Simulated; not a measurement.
# BF+ (doublet): one geometry, many settings at distance B1–F2 = 2.728 Å, part 2 of 2

Gaussian basis; the settings change from run to run. Earlier steps stand in the parts before.

## 7. MRCISD+Q(relaxed)(5,3)/6-31G

Contents of in.yaml:

```yaml
crystal:
  periodic: [false, false, false]
  atoms:
    - {symbol: B, position_ang: [0.000000, 0.000000, 0.000000]}
    - {symbol: F, position_ang: [0.000000, 0.000000, 2.728000]}
basis:
  gaussian: {orbitals: 6-31G}
total_charge: 1
magnetization: {spin_polarized: false, initial_magnetization: 1}
correlation: {method: fic_mrcisd_q_relaxed, electrons: valence, active_space: {window: {electrons: 5, orbitals: 3}, states: [{multiplicity: 2, weights: [1, 1, 1]}]}}
```

Run with:

```bash
$ dft run in.yaml --threads 1 --pin off --events-out ev --progress --plain --max-ram 2393MiB
```

What it wrote:

```text
Functional definition: HF
  name "HF"
  cite "Fock, Z. Phys. 61, 126 (1930) doi:10.1007/BF01340294"
  parent pbe
  exchange = exact_x
  correlation = 0
323 factors; integrals over basis functions are off by at most 6.4e-8 eV
mean field evaluation 1: about -3340.5563 eV, gradient 7.9e1 eV
mean field evaluation 2: about -3340.5699 eV, gradient 7.9e1 eV
mean field evaluation 4: about -3344.7133 eV, gradient 6.0e1 eV
mean field evaluation 8: about -3362.8866 eV, gradient 1.3e1 eV
mean field evaluation 16: about -3363.2845 eV, gradient 8.3e-7 eV
mean field evaluation 32: about -3362.9100 eV, gradient 9.8e0 eV
mean field evaluation 64: about -3363.0759 eV, gradient 1.4e-1 eV
mean field evaluation 96: about -3346.6556 eV, gradient 6.9e0 eV
mean field -3363.28448958 eV, -123.5984252761 hartree, gradient 1.1e-6 eV, S^2 0.750000; 7 other end points of the search recorded, 0 dependent functions left out
reference -3363.28448958 eV, -123.5984252761 hartree; 7, 6 occupied and 11, 12 virtual orbitals, 323 factors
state -3363.26263811 eV, -123.5976222492 hartree
state -3363.26263811 eV, -123.5976222492 hartree
state -3363.05085405 eV, -123.5898393284 hartree
contracted CI cycle   1: correlation 0.00000000 eV, 0.0000000000 hartree, residual 1.77e1 eV
contracted CI cycle   2: correlation -3.52188802 eV, -0.1294269974 hartree, residual 3.43e0 eV
contracted CI cycle   3: correlation -3.72320109 eV, -0.1368251165 hartree, residual 8.91e-1 eV
contracted CI cycle   4: correlation -3.73490977 eV, -0.1372554026 hartree, residual 1.86e-1 eV
contracted CI cycle   5: correlation -3.73534740 eV, -0.1372714851 hartree, residual 4.07e-2 eV
contracted CI cycle   6: correlation -3.73537266 eV, -0.1372724135 hartree, residual 1.26e-2 eV
contracted CI cycle   7: correlation -3.73537576 eV, -0.1372725274 hartree, residual 4.71e-3 eV
contracted CI cycle   8: correlation -3.73537614 eV, -0.1372725412 hartree, residual 1.86e-3 eV
contracted CI cycle   9: correlation -3.73537619 eV, -0.1372725431 hartree, residual 6.08e-4 eV
contracted CI cycle   1: correlation 0.00000000 eV, 0.0000000000 hartree, residual 1.77e1 eV
contracted CI cycle   2: correlation -3.52188802 eV, -0.1294269974 hartree, residual 3.43e0 eV
contracted CI cycle   3: correlation -3.72320109 eV, -0.1368251165 hartree, residual 8.91e-1 eV
contracted CI cycle   4: correlation -3.73490977 eV, -0.1372554026 hartree, residual 1.86e-1 eV
contracted CI cycle   5: correlation -3.73534740 eV, -0.1372714851 hartree, residual 4.07e-2 eV
contracted CI cycle   6: correlation -3.73537266 eV, -0.1372724135 hartree, residual 1.26e-2 eV
contracted CI cycle   7: correlation -3.73537576 eV, -0.1372725274 hartree, residual 4.71e-3 eV
contracted CI cycle   8: correlation -3.73537614 eV, -0.1372725412 hartree, residual 1.86e-3 eV
contracted CI cycle   9: correlation -3.73537619 eV, -0.1372725431 hartree, residual 6.08e-4 eV
state -3363.26263811 eV, -123.5976222492 hartree; corrected -3367.34705979 eV, -123.7477219773 hartree
state -3363.26263811 eV, -123.5976222492 hartree; corrected -3367.34705979 eV, -123.7477219773 hartree
contracted CI cycle   1: correlation 0.00000000 eV, 0.0000000000 hartree, residual 1.76e1 eV
contracted CI cycle   2: correlation -3.50802703 eV, -0.1289176155 hartree, residual 3.41e0 eV
contracted CI cycle   3: correlation -3.70299098 eV, -0.1360824085 hartree, residual 9.55e-1 eV
contracted CI cycle   4: correlation -3.71573425 eV, -0.1365507149 hartree, residual 3.40e-1 eV
contracted CI cycle   5: correlation -3.71704353 eV, -0.1365988303 hartree, residual 7.62e-2 eV
contracted CI cycle   6: correlation -3.71712418 eV, -0.1366017941 hartree, residual 1.82e-2 eV
contracted CI cycle   7: correlation -3.71712994 eV, -0.1366020059 hartree, residual 4.94e-3 eV
contracted CI cycle   8: correlation -3.71713061 eV, -0.1366020304 hartree, residual 2.56e-3 eV
contracted CI cycle   9: correlation -3.71713075 eV, -0.1366020356 hartree, residual 1.00e-3 eV
state -3363.05085405 eV, -123.5898393284 hartree; corrected -3367.11182869 eV, -123.7390773939 hartree
Total energy: -3367.26864942 eV, -123.7448404495 hartree
```

Run time: 0.81 s. Hardware: 1 thread of Arm Neoverse N1, shared host.

From the report: 1 determinant; active occupations (of the averaged states) 1.67, 1.67, 1.67.

## 8. HF (ROHF)/def2-SVP

Contents of in.yaml:

```yaml
crystal:
  periodic: [false, false, false]
  atoms:
    - {symbol: B, position_ang: [0.000000, 0.000000, 0.000000]}
    - {symbol: F, position_ang: [0.000000, 0.000000, 2.728000]}
basis:
  gaussian: {orbitals: def2-SVP}
total_charge: 1
magnetization: {spin_polarized: false, initial_magnetization: 1}
hamiltonian: {xc: hf}
output: {orbitals: {seedname: orbitals}}
```

Launched as before.

What it wrote:

```text
Functional definition: HF
  name "HF"
  cite "Fock, Z. Phys. 61, 126 (1930) doi:10.1007/BF01340294"
  parent pbe
  exchange = exact_x
  correlation = 0
270 factors; integrals over basis functions are off by at most 6.1e-4 eV
mean field evaluation 1: about -3337.8559 eV, gradient 7.9e1 eV
mean field evaluation 2: about -3337.8531 eV, gradient 7.9e1 eV
mean field evaluation 4: about -3341.8743 eV, gradient 6.0e1 eV
mean field evaluation 8: about -3360.0494 eV, gradient 9.1e0 eV
mean field evaluation 16: about -3360.2502 eV, gradient 1.0e-5 eV
mean field evaluation 32: about -3360.2502 eV, gradient 5.7e-2 eV
mean field evaluation 64: about -3360.2502 eV, gradient 7.0e-4 eV
mean field evaluation 96: about -3360.1502 eV, gradient 2.5e-1 eV
mean field evaluation 128: about -3347.9734 eV, gradient 2.9e0 eV
mean field evaluation 160: about -3360.2484 eV, gradient 8.9e-1 eV
mean field -3360.25020485 eV, -123.4869173690 hartree, gradient 1.0e-5 eV, S^2 0.750000; 6 other end points of the search recorded, 0 dependent functions left out
reference -3360.25020485 eV, -123.4869173690 hartree; 7, 6 occupied and 21, 22 virtual orbitals, 270 factors
Total energy: -3360.25020485 eV, -123.4869173690 hartree
```

Run time: 0.33 s. Hardware: 1 thread of Arm Neoverse N1, shared host.

## 9. BCCD/def2-mTZVP

Contents of in.yaml:

```yaml
crystal:
  periodic: [false, false, false]
  atoms:
    - {symbol: B, position_ang: [0.000000, 0.000000, 0.000000]}
    - {symbol: F, position_ang: [0.000000, 0.000000, 2.728000]}
basis:
  gaussian: {orbitals: def2-mTZVP}
total_charge: 1
magnetization: {spin_polarized: true, initial_magnetization: 1}
hamiltonian: {xc: {name: PBE}}
correlation: {method: bccd, electrons: all}
scf: {lower_state_search: full}
```

Same command.

What it wrote:

```text
Functional definition: PBE
  name "PBE"
  cite "Perdew, Burke & Ernzerhof, Phys. Rev. Lett. 77, 3865 (1996) doi:10.1103/PhysRevLett.77.3865"
  parent pbe
  parameter kappa = 0.804
  parameter beta = 0.06672455060314922
  exchange = pbe_x(kappa = kappa, mu = beta*pi^2/3)
  correlation = pbe_c(beta = beta)
319 factors; integrals over basis functions are off by at most 4.9e-4 eV
mean field evaluation 1: about -3339.7685 eV, gradient 8.9e1 eV
mean field evaluation 2: about -3339.7614 eV, gradient 8.9e1 eV
mean field evaluation 4: about -3356.2451 eV, gradient 3.7e1 eV
mean field evaluation 8: about -3356.2451 eV, gradient 3.7e1 eV
mean field evaluation 16: about -3373.1166 eV, gradient 7.6e-2 eV
mean field evaluation 32: about -3339.7685 eV, gradient 8.9e1 eV
mean field evaluation 64: about -3373.2537 eV, gradient 5.9e0 eV
mean field evaluation 96: about -3373.3904 eV, gradient 1.4e0 eV
mean field evaluation 128: about -3269.8802 eV, gradient 5.3e1 eV
mean field evaluation 160: about -3368.2609 eV, gradient 1.2e1 eV
mean field -3373.40161710 eV, -123.9702228545 hartree, gradient 9.9e-7 eV, S^2 0.753681; 11 other end points of the search recorded, 0 dependent functions left out
reference -3364.11843183 eV, -123.6290720885 hartree; 7, 6 occupied and 31, 32 virtual orbitals, 319 factors
second order -6.05311638 eV of doubles, -0.45577199 eV of singles
cycle   1  -6.82138671 eV  change   -3.3e-1 eV  update   9.4e-2
cycle   2  -7.06066173 eV  change   -2.4e-1 eV  update   5.4e-2
cycle   3  -7.28774047 eV  change   -2.3e-1 eV  update   2.5e-2
cycle   4  -7.29226607 eV  change   -4.5e-3 eV  update   6.2e-3
cycle   5  -7.28949950 eV  change    2.8e-3 eV  update   2.2e-3
cycle   6  -7.28955043 eV  change   -5.1e-5 eV  update   9.1e-4
cycle   7  -7.28957260 eV  change   -2.2e-5 eV  update   4.8e-4
cycle   8  -7.28941301 eV  change    1.6e-4 eV  update   2.3e-4
cycle   9  -7.28946835 eV  change   -5.5e-5 eV  update   1.3e-4
cycle  10  -7.28955779 eV  change   -8.9e-5 eV  update   7.3e-5
cycle  11  -7.28953111 eV  change    2.7e-5 eV  update   2.9e-5
cycle  12  -7.28953585 eV  change   -4.7e-6 eV  update   1.5e-5
Total energy: -3371.40796769 eV, -123.8969575901 hartree
```

It took 7 s on 1 thread of Arm Neoverse N1, shared host.

From the report: ⟨S²⟩ of the determinant 0.754 (pure doublet: 0.75); correlation -7.2895 eV; largest double amplitude 0.13.

## 10. CCSD(T) on UHF/pcseg-2

Contents of in.yaml:

```yaml
crystal:
  periodic: [false, false, false]
  atoms:
    - {symbol: B, position_ang: [0.000000, 0.000000, 0.000000]}
    - {symbol: F, position_ang: [0.000000, 0.000000, 2.728000]}
basis:
  gaussian: {orbitals: pcseg-2}
total_charge: 1
magnetization: {spin_polarized: true, initial_magnetization: 1}
correlation: {method: ccsd_t, electrons: outside_noble_gas}
scf: {lower_state_search: full}
```

Same command.

What it wrote:

```text
Functional definition: HF
  name "HF"
  cite "Fock, Z. Phys. 61, 126 (1930) doi:10.1007/BF01340294"
  parent pbe
  exchange = exact_x
  correlation = 0
358 factors; integrals over basis functions are off by at most 1.1e-3 eV
mean field evaluation 1: about -3341.6093 eV, gradient 6.1e1 eV
mean field evaluation 2: about -3341.6090 eV, gradient 6.1e1 eV
mean field evaluation 4: about -3346.6061 eV, gradient 4.1e1 eV
mean field evaluation 8: about -3364.2223 eV, gradient 5.1e0 eV
mean field evaluation 16: about -3364.3379 eV, gradient 1.9e-3 eV
mean field evaluation 32: about -3364.5176 eV, gradient 6.9e-4 eV
mean field evaluation 64: about -3364.3379 eV, gradient 3.8e-5 eV
mean field evaluation 96: about -3361.4546 eV, gradient 1.6e-4 eV
mean field evaluation 128: about -3364.4369 eV, gradient 2.6e-1 eV
mean field evaluation 160: about -3364.5159 eV, gradient 7.0e-2 eV
mean field evaluation 192: about -3358.5230 eV, gradient 1.9e0 eV
mean field evaluation 224: about -3361.4325 eV, gradient 4.3e-1 eV
mean field evaluation 256: about -3361.4342 eV, gradient 3.8e-4 eV
mean field evaluation 288: about -3361.2362 eV, gradient 1.4e-3 eV
mean field evaluation 320: about -3361.1989 eV, gradient 9.9e-2 eV
mean field evaluation 352: about -3358.3017 eV, gradient 4.8e0 eV
mean field evaluation 384: about -3358.4149 eV, gradient 8.5e-2 eV
mean field evaluation 416: about -3364.5176 eV, gradient 9.6e-4 eV
mean field evaluation 448: about -3361.4507 eV, gradient 5.1e-1 eV
mean field evaluation 480: about -3361.2358 eV, gradient 2.0e-1 eV
mean field evaluation 512: about -3361.1986 eV, gradient 4.0e-2 eV
mean field evaluation 544: about -3357.0615 eV, gradient 4.7e0 eV
mean field evaluation 576: about -3358.6141 eV, gradient 8.4e0 eV
mean field evaluation 608: about -3358.5810 eV, gradient 5.3e-4 eV
mean field evaluation 640: about -3358.5916 eV, gradient 4.8e-2 eV
mean field evaluation 672: about -3358.6150 eV, gradient 2.4e-4 eV
mean field evaluation 704: about -3361.4208 eV, gradient 1.4e0 eV
mean field evaluation 736: about -3360.3586 eV, gradient 1.3e1 eV
mean field -3364.51762991 eV, -123.6437423471 hartree, gradient 1.0e-6 eV, S^2 0.755219; 20 other end points of the search recorded, 0 dependent functions left out
determinant -3364.51762991 eV, -123.6437423471 hartree, with singles and doubles -3371.69500636 eV, -123.9075060667 hartree
determinant -3364.33793490 eV, -123.6371386776 hartree, with singles and doubles -3371.49662878 eV, -123.9002158253 hartree
determinant -3361.45461947 eV, -123.5311787899 hartree, with singles and doubles -3367.16254003 eV, -123.7409410015 hartree
determinant -3361.43415382 eV, -123.5304266909 hartree, with singles and doubles -3367.13880671 eV, -123.7400688178 hartree
determinant -3361.26771213 eV, -123.5243100715 hartree, with singles and doubles -3366.99755900 eV, -123.7348780604 hartree
determinant -3361.23618378 eV, -123.5231514262 hartree, with singles and doubles -3366.93038035 eV, -123.7324092906 hartree
determinant -3361.19858929 eV, -123.5217698541 hartree, with singles and doubles -3366.88711586 eV, -123.7308193499 hartree
determinant -3364.51762991 eV, -123.6437423471 hartree, with singles and doubles -3371.67715748 eV, -123.9068501324 hartree
determinant -3364.33793490 eV, -123.6371386776 hartree, with singles and doubles -3371.48753455 eV, -123.8998816185 hartree
2 core orbitals not correlated: weight in the atoms' cores, before any rotation towards them, 1.000 or more for the frozen orbitals, at most 0.000 for the correlated occupied ones
reference -3364.51762991 eV, -123.6437423471 hartree; 5, 4 occupied and 53, 54 virtual orbitals, 358 factors
second order -6.18659978 eV of doubles, -0.00000000 eV of singles
cycle   1  -7.15953227 eV  change   -4.7e-6 eV  update   5.3e-6
perturbative correction -0.10306211 eV, -0.0037874626 hartree
Total energy: -3371.78022428 eV, -123.9106377676 hartree
```

Wall time 14 s (1 thread of Arm Neoverse N1, shared host).

From the report: ⟨S²⟩ of the determinant 0.755 (pure doublet: 0.75); correlation -7.2626 eV; T1 0.010; largest double amplitude 0.12.

## 11. The runs in one table

| level | correlated | functions | energy (eV) | time |
| --- | --- | --- | --- | --- |
| CISD/cc-pVDZ | outside noble gas | 28 | -3369.1108 | 1.8 s |
| CCSD on ROHF/def2-mTZVP | outside noble gas | 38 | -3370.5559 | 4.5 s |
| BCCD on UHF/def2-mTZVP | outside noble gas | 38 | -3370.5477 | 9.5 s |
| BCCD on ROHF/STO-3G | valence | 10 | -3319.8495 | 0.6 s |
| CCSD(T)/6-31G (on PBE0 orbitals) | all | 18 | -3367.3188 | 9 s |
| MRCISD+Q(relaxed)(5,3)/6-31G (mean of several states) | valence | 18 | -3367.2686 | 0.81 s |
| HF (ROHF)/def2-SVP |  | 28 | -3360.2502 | 0.33 s |
| BCCD/def2-mTZVP (on PBE orbitals) | all | 38 | -3371.4080 | 7 s |
| CCSD(T) on UHF/pcseg-2 | outside noble gas | 60 | -3371.7802 | 14 s |

## 12. What came out

This closing draws on all 2 parts.

```
quantity                         value
    runs                             9
quickest    HF (ROHF)/def2-SVP, 0.33 s
 slowest  CCSD(T) on UHF/pcseg-2, 14 s
```

**Reading.** Total energies in different bases, with other cores or another treatment of relativity can't be set against each other. CCSD(T) on UHF/pcseg-2 took 43 times as long as HF (ROHF)/def2-SVP; the jobs differ in more than the method.
